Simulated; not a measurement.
# BNH (doublet): PBE, r2SCAN, PBE0, B3LYP, r2SCAN0, wB97M-V, HSE06, B2PLYP over vertical spin and charge gaps, 6-31G, part 2 of 3

Gaussian basis; 6-31G, all electrons in the functionals, frozen cores in the correlation of double hybrids and RPA. The steps go on from the part before.

## Step 15: B3LYP, charge 0, quartet

Contents of in.yaml:

```yaml
crystal:
  periodic: [false, false, false]
  atoms:
    - {symbol: B, position_ang: [0.000000, 0.000000, 1.153245]}
    - {symbol: N, position_ang: [0.000000, 0.000000, -0.080303]}
    - {symbol: H, position_ang: [0.000000, 0.000000, -1.072942]}
basis:
  gaussian: {orbitals: 6-31G}
magnetization: {spin_polarized: true, initial_magnetization: 3}
hamiltonian: {xc: {name: B3LYP}}
```

Run with:

```console
> dft run in.yaml --threads 1 --pin off --events-out ev --progress --plain --max-ram 2393MiB
```

Log (excerpt; [...] marks lines left out):

```text
Functional definition: B3LYP
  name "B3LYP"
  cite "Stephens, Devlin, Chabalowski & Frisch, J. Phys. Chem. 98, 11623 (1994) doi:10.1021/j100096a001"
  cite "Becke, Phys. Rev. A 38, 3098 (1988) doi:10.1103/PhysRevA.38.3098"
  cite "Lee, Yang & Parr, Phys. Rev. B 37, 785 (1988) doi:10.1103/PhysRevB.37.785"
  cite "Vosko, Wilk & Nusair, Can. J. Phys. 58, 1200 (1980) doi:10.1139/p80-159"
[...]
290 factors; integrals over basis functions are off by at most 1.8e-4 eV
[...]
mean field -2173.42349533 eV, -79.8718402541 hartree, gradient 7.8e-6 eV, S^2 3.752475; 4 other end points of the search recorded, 0 dependent functions left out
reference -2173.42365024 eV, -79.8718459469 hartree; 8, 5 occupied and 12, 15 virtual orbitals, 290 factors
Total energy: -2173.42365024 eV, -79.8718459469 hartree
```

Wall time 1.1 s (1 thread of Arm Neoverse V1, shared host).

From the report: ⟨S²⟩ of the determinant 3.752 (pure quartet: 3.75).

From charge 0, doublet: +6.149 eV.

## Step 16: B3LYP, charge 1, singlet

in.yaml: that of step 15 with these lines changed.

```diff
@@ -8,3 +8,4 @@
   gaussian: {orbitals: 6-31G}
-magnetization: {spin_polarized: true, initial_magnetization: 3}
+total_charge: 1
+magnetization: {spin_polarized: true, initial_magnetization: 0}
 hamiltonian: {xc: {name: B3LYP}}
```

The command is unchanged.

Log (excerpt; [...] marks lines left out):

```text
Functional definition: B3LYP
  name "B3LYP"
  cite "Stephens, Devlin, Chabalowski & Frisch, J. Phys. Chem. 98, 11623 (1994) doi:10.1021/j100096a001"
  cite "Becke, Phys. Rev. A 38, 3098 (1988) doi:10.1103/PhysRevA.38.3098"
  cite "Lee, Yang & Parr, Phys. Rev. B 37, 785 (1988) doi:10.1103/PhysRevB.37.785"
  cite "Vosko, Wilk & Nusair, Can. J. Phys. 58, 1200 (1980) doi:10.1139/p80-159"
[...]
290 factors; integrals over basis functions are off by at most 1.8e-4 eV
[...]
mean field -2167.95525966 eV, -79.6708862998 hartree, gradient 9.9e-6 eV, S^2 0.696589; 7 other end points of the search recorded, 0 dependent functions left out
reference -2167.95539222 eV, -79.6708911712 hartree; 6, 6 occupied and 14, 14 virtual orbitals, 290 factors
Total energy: -2167.95539222 eV, -79.6708911712 hartree
```

It took 1.9 s on 1 thread of Arm Neoverse V1, shared host.

From the report: ⟨S²⟩ of the determinant 0.697 (pure singlet: 0.00). The determinant is far from a pure spin state, so its energy mixes those of several spin states (harmless only where they are near-degenerate, as at dissociation).

From charge 0, doublet: +11.617 eV.

## Step 17: B3LYP, charge 1, triplet

in.yaml: that of step 16 with these lines changed.

```diff
@@ -9,3 +9,3 @@
 total_charge: 1
-magnetization: {spin_polarized: true, initial_magnetization: 0}
+magnetization: {spin_polarized: true, initial_magnetization: 2}
 hamiltonian: {xc: {name: B3LYP}}
```

Same command.

Log (excerpt; [...] marks lines left out):

```text
Functional definition: B3LYP
  name "B3LYP"
  cite "Stephens, Devlin, Chabalowski & Frisch, J. Phys. Chem. 98, 11623 (1994) doi:10.1021/j100096a001"
  cite "Becke, Phys. Rev. A 38, 3098 (1988) doi:10.1103/PhysRevA.38.3098"
  cite "Lee, Yang & Parr, Phys. Rev. B 37, 785 (1988) doi:10.1103/PhysRevB.37.785"
  cite "Vosko, Wilk & Nusair, Can. J. Phys. 58, 1200 (1980) doi:10.1139/p80-159"
[...]
290 factors; integrals over basis functions are off by at most 1.8e-4 eV
[...]
mean field -2168.06282662 eV, -79.6748393126 hartree, gradient 1.7e-5 eV, S^2 2.001998; 0 other end points of the search recorded, 0 dependent functions left out
reference -2168.06295992 eV, -79.6748442113 hartree; 7, 5 occupied and 13, 15 virtual orbitals, 290 factors
Total energy: -2168.06295992 eV, -79.6748442113 hartree
```

It took 0.45 s on 1 thread of Arm Neoverse V1, shared host.

From the report: ⟨S²⟩ of the determinant 2.002 (pure triplet: 2.00).

From charge 0, doublet: +11.509 eV.

## Step 18: r2SCAN0, charge 0, doublet

in.yaml: that of step 17 with these lines changed.

```diff
@@ -8,4 +8,3 @@
   gaussian: {orbitals: 6-31G}
-total_charge: 1
-magnetization: {spin_polarized: true, initial_magnetization: 2}
-hamiltonian: {xc: {name: B3LYP}}
+magnetization: {spin_polarized: true, initial_magnetization: 1}
+hamiltonian: {xc: {name: r2SCAN0}}
```

Same command.

Log (excerpt; [...] marks lines left out):

```text
Functional definition: r2SCAN0
  name "r2SCAN0"
  cite "Bursch, Neugebauer, Ehlert & Grimme, J. Chem. Phys. 156, 134105 (2022) doi:10.1063/5.0086040"
  cite "Furness, Kaplan, Ning, Perdew & Sun, J. Phys. Chem. Lett. 11, 8208 (2020) doi:10.1021/acs.jpclett.0c02405"
  cite "Furness, Kaplan, Ning, Perdew & Sun, J. Phys. Chem. Lett. 11, 9248 (2020) doi:10.1021/acs.jpclett.0c03077"
  parent r2scan
[...]
290 factors; integrals over basis functions are off by at most 1.8e-4 eV
[...]
mean field -2177.92446057 eV, -80.0372476758 hartree, gradient 6.2e-6 eV, S^2 0.784629; 0 other end points of the search recorded, 0 dependent functions left out
reference -2177.92446501 eV, -80.0372478389 hartree; 7, 6 occupied and 13, 14 virtual orbitals, 290 factors
Total energy: -2177.92446501 eV, -80.0372478389 hartree
```

It took 1 s on 1 thread of Arm Neoverse V1, shared host.

From the report: ⟨S²⟩ of the determinant 0.785 (pure doublet: 0.75).

## Step 19: r2SCAN0, charge 1, triplet

in.yaml: that of step 18 with these lines changed.

```diff
@@ -8,3 +8,4 @@
   gaussian: {orbitals: 6-31G}
-magnetization: {spin_polarized: true, initial_magnetization: 1}
+total_charge: 1
+magnetization: {spin_polarized: true, initial_magnetization: 2}
 hamiltonian: {xc: {name: r2SCAN0}}
```

Same command.

Log (excerpt; [...] marks lines left out):

```text
Functional definition: r2SCAN0
  name "r2SCAN0"
  cite "Bursch, Neugebauer, Ehlert & Grimme, J. Chem. Phys. 156, 134105 (2022) doi:10.1063/5.0086040"
  cite "Furness, Kaplan, Ning, Perdew & Sun, J. Phys. Chem. Lett. 11, 8208 (2020) doi:10.1021/acs.jpclett.0c02405"
  cite "Furness, Kaplan, Ning, Perdew & Sun, J. Phys. Chem. Lett. 11, 9248 (2020) doi:10.1021/acs.jpclett.0c03077"
  parent r2scan
[...]
290 factors; integrals over basis functions are off by at most 1.8e-4 eV
[...]
mean field -2166.55986775 eV, -79.6196065928 hartree, gradient 3.0e-5 eV, S^2 2.004627; 0 other end points of the search recorded, 0 dependent functions left out
reference -2166.55987211 eV, -79.6196067531 hartree; 7, 5 occupied and 13, 15 virtual orbitals, 290 factors
Total energy: -2166.55987211 eV, -79.6196067531 hartree
```

Wall time 0.99 s (1 thread of Arm Neoverse V1, shared host).

From the report: ⟨S²⟩ of the determinant 2.005 (pure triplet: 2.00).

From charge 0, doublet: +11.365 eV.

## Step 20: wB97M-V, charge 0, doublet

in.yaml: that of step 19 with these lines changed.

```diff
@@ -8,4 +8,4 @@
   gaussian: {orbitals: 6-31G}
-total_charge: 1
-magnetization: {spin_polarized: true, initial_magnetization: 2}
-hamiltonian: {xc: {name: r2SCAN0}}
+magnetization: {spin_polarized: true, initial_magnetization: 1}
+hamiltonian: {xc: {name: wB97M-V}}
+output: {orbitals: {seedname: orbitals}}
```

The command is unchanged.

Log (excerpt; [...] marks lines left out):

```text
Functional definition: wB97M-V
  name "wB97M-V"
  cite "Mardirossian & Head-Gordon, J. Chem. Phys. 144, 214110 (2016) doi:10.1063/1.4952647"
  cite "Becke, J. Chem. Phys. 107, 8554 (1997) doi:10.1063/1.475007"
  cite "Vydrov & Van Voorhis, J. Chem. Phys. 133, 244103 (2010) doi:10.1063/1.3521275"
  # Of w^i u^j: cxij and so on, Table III.
[...]
  gx(w, u) = 1 - cx + cx01*u + cx10*w
[...]
290 factors; integrals over basis functions are off by at most 1.8e-4 eV
91 factors; integrals over basis functions are off by at most 7.7e-6 eV
[...]
mean field -2178.55573584 eV, -80.0604466142 hartree, gradient 1.8e-5 eV, S^2 0.764220; 0 other end points of the search recorded, 0 dependent functions left out
reference -2178.55575685 eV, -80.0604473859 hartree; 7, 6 occupied and 13, 14 virtual orbitals, 290 factors
Total energy: -2178.55575685 eV, -80.0604473859 hartree
```

It took 1.8 s on 1 thread of Arm Neoverse V1, shared host.

From the report: ⟨S²⟩ of the determinant 0.764 (pure doublet: 0.75).

## Step 21: wB97M-V, charge 0, quartet

in.yaml: that of step 20 with these lines changed.

```diff
@@ -8,4 +8,4 @@
   gaussian: {orbitals: 6-31G}
-magnetization: {spin_polarized: true, initial_magnetization: 1}
+magnetization: {spin_polarized: true, initial_magnetization: 3}
 hamiltonian: {xc: {name: wB97M-V}}
-output: {orbitals: {seedname: orbitals}}
+output: {forces: true, orbitals: {seedname: orbitals}}
```

Same command.

Log:

```text
Functional definition: wB97M-V
  name "wB97M-V"
  cite "Mardirossian & Head-Gordon, J. Chem. Phys. 144, 214110 (2016) doi:10.1063/1.4952647"
  cite "Becke, J. Chem. Phys. 107, 8554 (1997) doi:10.1063/1.475007"
  cite "Vydrov & Van Voorhis, J. Chem. Phys. 133, 244103 (2010) doi:10.1063/1.3521275"
  # Of w^i u^j: cxij and so on, Table III.
  parameter omega = 0.3/bohr
  parameter cx = 0.15
  parameter cx01 = 1.007
  parameter cx10 = 0.259
  parameter css00 = 0.443
  parameter css04 = -1.437
  parameter css10 = -4.535
  parameter css20 = -3.390
  parameter css43 = 4.278
  parameter cos00 = 1.000
  parameter cos10 = 1.358
  parameter cos20 = 2.924
  parameter cos21 = -8.812
  parameter cos60 = -1.390
  parameter cos61 = 9.142
  parameter b = 6.0
  parameter c = 0.01
  gx(w, u) = 1 - cx + cx01*u + cx10*w
  gss(w, u) = css00 + css04*u^4 + css10*w + css20*w^2 + css43*w^4*u^3
  gos(w, u) = cos00 + cos10*w + (cos20 + cos21*u)*w^2 + (cos60 + cos61*u)*w^6
  exchange = spin_sum(e_x_unif_sr(omega)*gx(b97_w, b97_u_x)) + cx*exact_x_sr(omega) + exact_x_lr(omega)
  correlation = spin_sum(e_c_pw_mod_same_spin*gss(b97_w, b97_u_same))
      + integral(e_c_pw_mod_opposite_spin*gos(b97_w_opposite, b97_u_opposite)) + vv10(b, c)
290 factors; integrals over basis functions are off by at most 1.8e-4 eV
91 factors; integrals over basis functions are off by at most 7.7e-6 eV
mean field evaluation 1: about -2170.3999 eV, gradient 1.6e1 eV
mean field evaluation 2: about -2171.1751 eV, gradient 1.1e1 eV
mean field evaluation 4: about -2171.6993 eV, gradient 3.5e-1 eV
mean field evaluation 8: about -2171.6996 eV, gradient 5.1e-3 eV
mean field evaluation 16: about -2171.6996 eV, gradient 2.5e-6 eV
mean field evaluation 32: about -2171.7846 eV, gradient 5.6e-1 eV
mean field -2172.20053361 eV, -79.8268972399 hartree, gradient 2.9e-5 eV, S^2 3.753153; 3 other end points of the search recorded, 0 dependent functions left out
the calculation of the forces begins
reference -2172.20055464 eV, -79.8268980127 hartree; 8, 5 occupied and 12, 15 virtual orbitals, 290 factors
Total energy: -2172.20055464 eV, -79.8268980127 hartree
Atom 0 at     0.000000     0.000000     1.153245 Å, force     0.000000    -0.000000    13.196109 eV/Å
Atom 1 at     0.000000     0.000000    -0.080303 Å, force    -0.000000     0.000000   -12.948458 eV/Å
Atom 2 at     0.000000     0.000000    -1.072942 Å, force    -0.000000    -0.000000    -0.247650 eV/Å
Dipole moment:    -0.000000    -0.000000    -0.545337 e Å
```

It took 3.5 s on 1 thread of Arm Neoverse V1, shared host.

From the report: ⟨S²⟩ of the determinant 3.753 (pure quartet: 3.75).

From charge 0, doublet: +6.355 eV.

## Step 22: wB97M-V, charge 1, singlet

in.yaml: that of step 21 with these lines changed.

```diff
@@ -8,4 +8,5 @@
   gaussian: {orbitals: 6-31G}
-magnetization: {spin_polarized: true, initial_magnetization: 3}
+total_charge: 1
+magnetization: {spin_polarized: true, initial_magnetization: 0}
 hamiltonian: {xc: {name: wB97M-V}}
-output: {forces: true, orbitals: {seedname: orbitals}}
+output: {orbitals: {seedname: orbitals}}
```

The command is unchanged.

Log (excerpt; [...] marks lines left out):

```text
Functional definition: wB97M-V
  name "wB97M-V"
  cite "Mardirossian & Head-Gordon, J. Chem. Phys. 144, 214110 (2016) doi:10.1063/1.4952647"
  cite "Becke, J. Chem. Phys. 107, 8554 (1997) doi:10.1063/1.475007"
  cite "Vydrov & Van Voorhis, J. Chem. Phys. 133, 244103 (2010) doi:10.1063/1.3521275"
  # Of w^i u^j: cxij and so on, Table III.
[...]
  gx(w, u) = 1 - cx + cx01*u + cx10*w
[...]
290 factors; integrals over basis functions are off by at most 1.8e-4 eV
91 factors; integrals over basis functions are off by at most 7.7e-6 eV
[...]
mean field -2167.04792569 eV, -79.6375423914 hartree, gradient 1.2e-6 eV, S^2 0.193211; 6 other end points of the search recorded, 0 dependent functions left out
reference -2167.04794596 eV, -79.6375431362 hartree; 6, 6 occupied and 14, 14 virtual orbitals, 290 factors
Total energy: -2167.04794596 eV, -79.6375431362 hartree
```

Run time: 7 s. Hardware: 1 thread of Arm Neoverse V1, shared host.

From the report: ⟨S²⟩ of the determinant 0.193 (pure singlet: 0.00).

From charge 0, doublet: +11.508 eV.

## Step 23: wB97M-V, charge 1, triplet

in.yaml: that of step 22 with these lines changed.

```diff
@@ -9,4 +9,4 @@
 total_charge: 1
-magnetization: {spin_polarized: true, initial_magnetization: 0}
+magnetization: {spin_polarized: true, initial_magnetization: 2}
 hamiltonian: {xc: {name: wB97M-V}}
-output: {orbitals: {seedname: orbitals}}
+output: {forces: true, orbitals: {seedname: orbitals}}
```

The command is unchanged.

Log:

```text
Functional definition: wB97M-V
  name "wB97M-V"
  cite "Mardirossian & Head-Gordon, J. Chem. Phys. 144, 214110 (2016) doi:10.1063/1.4952647"
  cite "Becke, J. Chem. Phys. 107, 8554 (1997) doi:10.1063/1.475007"
  cite "Vydrov & Van Voorhis, J. Chem. Phys. 133, 244103 (2010) doi:10.1063/1.3521275"
  # Of w^i u^j: cxij and so on, Table III.
  parameter omega = 0.3/bohr
  parameter cx = 0.15
  parameter cx01 = 1.007
  parameter cx10 = 0.259
  parameter css00 = 0.443
  parameter css04 = -1.437
  parameter css10 = -4.535
  parameter css20 = -3.390
  parameter css43 = 4.278
  parameter cos00 = 1.000
  parameter cos10 = 1.358
  parameter cos20 = 2.924
  parameter cos21 = -8.812
  parameter cos60 = -1.390
  parameter cos61 = 9.142
  parameter b = 6.0
  parameter c = 0.01
  gx(w, u) = 1 - cx + cx01*u + cx10*w
  gss(w, u) = css00 + css04*u^4 + css10*w + css20*w^2 + css43*w^4*u^3
  gos(w, u) = cos00 + cos10*w + (cos20 + cos21*u)*w^2 + (cos60 + cos61*u)*w^6
  exchange = spin_sum(e_x_unif_sr(omega)*gx(b97_w, b97_u_x)) + cx*exact_x_sr(omega) + exact_x_lr(omega)
  correlation = spin_sum(e_c_pw_mod_same_spin*gss(b97_w, b97_u_same))
      + integral(e_c_pw_mod_opposite_spin*gos(b97_w_opposite, b97_u_opposite)) + vv10(b, c)
290 factors; integrals over basis functions are off by at most 1.8e-4 eV
91 factors; integrals over basis functions are off by at most 7.7e-6 eV
mean field evaluation 1: about -2160.5303 eV, gradient 3.8e1 eV
mean field evaluation 2: about -2160.6917 eV, gradient 3.9e1 eV
mean field evaluation 4: about -2167.1162 eV, gradient 4.4e-1 eV
mean field evaluation 8: about -2167.1167 eV, gradient 1.3e-2 eV
mean field -2167.11669939 eV, -79.6400697782 hartree, gradient 4.5e-5 eV, S^2 2.001965; 0 other end points of the search recorded, 0 dependent functions left out
the calculation of the forces begins
reference -2167.11671848 eV, -79.6400704798 hartree; 7, 5 occupied and 13, 15 virtual orbitals, 290 factors
Total energy: -2167.11671848 eV, -79.6400704798 hartree
Atom 0 at     0.000000     0.000000     1.153245 Å, force    -0.000000    -0.000000     6.865879 eV/Å
Atom 1 at     0.000000     0.000000    -0.080303 Å, force    -0.000000     0.000000    -5.674515 eV/Å
Atom 2 at     0.000000     0.000000    -1.072942 Å, force    -0.000000    -0.000000    -1.191364 eV/Å
Dipole moment:    -0.000000     0.000000     0.017198 e Å
```

Run time: 2 s. Hardware: 1 thread of Arm Neoverse V1, shared host.

From the report: ⟨S²⟩ of the determinant 2.002 (pure triplet: 2.00).

From charge 0, doublet: +11.439 eV.

## Step 24: HSE06, charge 0, doublet

Contents of in.yaml:

```yaml
crystal:
  periodic: [false, false, false]
  atoms:
    - {symbol: B, position_ang: [0.000000, 0.000000, 1.153245]}
    - {symbol: N, position_ang: [0.000000, 0.000000, -0.080303]}
    - {symbol: H, position_ang: [0.000000, 0.000000, -1.072942]}
basis:
  gaussian: {orbitals: 6-31G}
magnetization: {spin_polarized: true, initial_magnetization: 1}
hamiltonian: {xc: {name: HSE06}}
```

Same command.

Log (excerpt; [...] marks lines left out):

```text
Functional definition: HSE06
  name "HSE06"
  cite "Heyd, Scuseria & Ernzerhof, J. Chem. Phys. 118, 8207 (2003) doi:10.1063/1.1564060"
  cite "Krukau, Vydrov, Izmaylov & Scuseria, J. Chem. Phys. 125, 224106 (2006) doi:10.1063/1.2404663"
  cite "Heyd & Scuseria, J. Chem. Phys. 120, 7274 (2004) doi:10.1063/1.1668634"
  cite "Ernzerhof & Perdew, J. Chem. Phys. 109, 3313 (1998) doi:10.1063/1.476928"
[...]
290 factors; integrals over basis functions are off by at most 1.8e-4 eV
34 factors; integrals over basis functions are off by at most 3.1e-7 eV
[...]
mean field -2176.59338369 eV, -79.9883315027 hartree, gradient 4.3e-5 eV, S^2 0.772989; 0 other end points of the search recorded, 0 dependent functions left out
reference -2176.59340439 eV, -79.9883322632 hartree; 7, 6 occupied and 13, 14 virtual orbitals, 290 factors
Total energy: -2176.59340439 eV, -79.9883322632 hartree
```

It took 0.54 s on 1 thread of Arm Neoverse V1, shared host.

From the report: ⟨S²⟩ of the determinant 0.773 (pure doublet: 0.75).

## Step 25: HSE06, charge 0, quartet

in.yaml: that of step 24 with these lines changed.

```diff
@@ -8,3 +8,3 @@
   gaussian: {orbitals: 6-31G}
-magnetization: {spin_polarized: true, initial_magnetization: 1}
+magnetization: {spin_polarized: true, initial_magnetization: 3}
 hamiltonian: {xc: {name: HSE06}}
```

Same command.

Log (excerpt; [...] marks lines left out):

```text
Functional definition: HSE06
  name "HSE06"
  cite "Heyd, Scuseria & Ernzerhof, J. Chem. Phys. 118, 8207 (2003) doi:10.1063/1.1564060"
  cite "Krukau, Vydrov, Izmaylov & Scuseria, J. Chem. Phys. 125, 224106 (2006) doi:10.1063/1.2404663"
  cite "Heyd & Scuseria, J. Chem. Phys. 120, 7274 (2004) doi:10.1063/1.1668634"
  cite "Ernzerhof & Perdew, J. Chem. Phys. 109, 3313 (1998) doi:10.1063/1.476928"
[...]
290 factors; integrals over basis functions are off by at most 1.8e-4 eV
34 factors; integrals over basis functions are off by at most 3.1e-7 eV
[...]
mean field -2170.61587283 eV, -79.7686620303 hartree, gradient 5.3e-5 eV, S^2 3.754185; 1 other end points of the search recorded, 0 dependent functions left out
reference -2170.61589525 eV, -79.7686628540 hartree; 8, 5 occupied and 12, 15 virtual orbitals, 290 factors
Total energy: -2170.61589525 eV, -79.7686628540 hartree
```

Wall time 0.6 s (1 thread of Arm Neoverse V1, shared host).

From the report: ⟨S²⟩ of the determinant 3.754 (pure quartet: 3.75).

From charge 0, doublet: +5.978 eV.

## Step 26: B2PLYP, charge 0, doublet

in.yaml: that of step 25 with these lines changed.

```diff
@@ -8,3 +8,4 @@
   gaussian: {orbitals: 6-31G}
-magnetization: {spin_polarized: true, initial_magnetization: 3}
-hamiltonian: {xc: {name: HSE06}}
+magnetization: {spin_polarized: true, initial_magnetization: 1}
+hamiltonian: {xc: {name: B2PLYP}}
+correlation: {electrons: outside_noble_gas}
```

The command is unchanged.

Log (excerpt; [...] marks lines left out):

```text
Functional definition: B2PLYP
  name "B2PLYP"
  cite "Grimme, J. Chem. Phys. 124, 034108 (2006) doi:10.1063/1.2148954"
  cite "Becke, Phys. Rev. A 38, 3098 (1988) doi:10.1103/PhysRevA.38.3098"
  cite "Lee, Yang & Parr, Phys. Rev. B 37, 785 (1988) doi:10.1103/PhysRevB.37.785"
[...]
290 factors; integrals over basis functions are off by at most 1.8e-4 eV
[...]
mean field -2175.17475325 eV, -79.9361977956 hartree, gradient 2.4e-6 eV, S^2 0.778512; 2 other end points of the search recorded, 0 dependent functions left out
2 core orbitals not correlated: weight in the atoms' cores, before any rotation towards them, 1.000 or more for the frozen orbitals, at most 0.000 for the correlated occupied ones
reference -2175.17484919 eV, -79.9362013214 hartree; 5, 4 occupied and 13, 14 virtual orbitals, 290 factors
second order -5.45382078 eV of doubles, -0.00000000 eV of singles
Total energy: -2176.64738081 eV, -79.9903158600 hartree
```

Run time: 0.75 s. Hardware: 1 thread of Arm Neoverse V1, shared host.

From the report: ⟨S²⟩ of the determinant 0.779 (pure doublet: 0.75).

## Step 27: B2PLYP, charge 0, quartet

in.yaml: that of step 26 with these lines changed.

```diff
@@ -8,3 +8,3 @@
   gaussian: {orbitals: 6-31G}
-magnetization: {spin_polarized: true, initial_magnetization: 1}
+magnetization: {spin_polarized: true, initial_magnetization: 3}
 hamiltonian: {xc: {name: B2PLYP}}
```

Same command.

Log (excerpt; [...] marks lines left out):

```text
Functional definition: B2PLYP
  name "B2PLYP"
  cite "Grimme, J. Chem. Phys. 124, 034108 (2006) doi:10.1063/1.2148954"
  cite "Becke, Phys. Rev. A 38, 3098 (1988) doi:10.1103/PhysRevA.38.3098"
  cite "Lee, Yang & Parr, Phys. Rev. B 37, 785 (1988) doi:10.1103/PhysRevB.37.785"
[...]
290 factors; integrals over basis functions are off by at most 1.8e-4 eV
[...]
mean field -2169.54061762 eV, -79.7291471301 hartree, gradient 1.1e-6 eV, S^2 3.753646; 4 other end points of the search recorded, 0 dependent functions left out
2 core orbitals not correlated: weight in the atoms' cores, before any rotation towards them, 1.000 or more for the frozen orbitals, at most 0.000 for the correlated occupied ones
reference -2169.54071499 eV, -79.7291507085 hartree; 6, 3 occupied and 12, 15 virtual orbitals, 290 factors
second order -3.24636694 eV of doubles, -0.00000000 eV of singles
Total energy: -2170.41723407 eV, -79.7613621903 hartree
```

Wall time 0.99 s (1 thread of Arm Neoverse V1, shared host).

From the report: ⟨S²⟩ of the determinant 3.754 (pure quartet: 3.75).

From charge 0, doublet: +6.230 eV.

(Continued in part 3 of 3.)
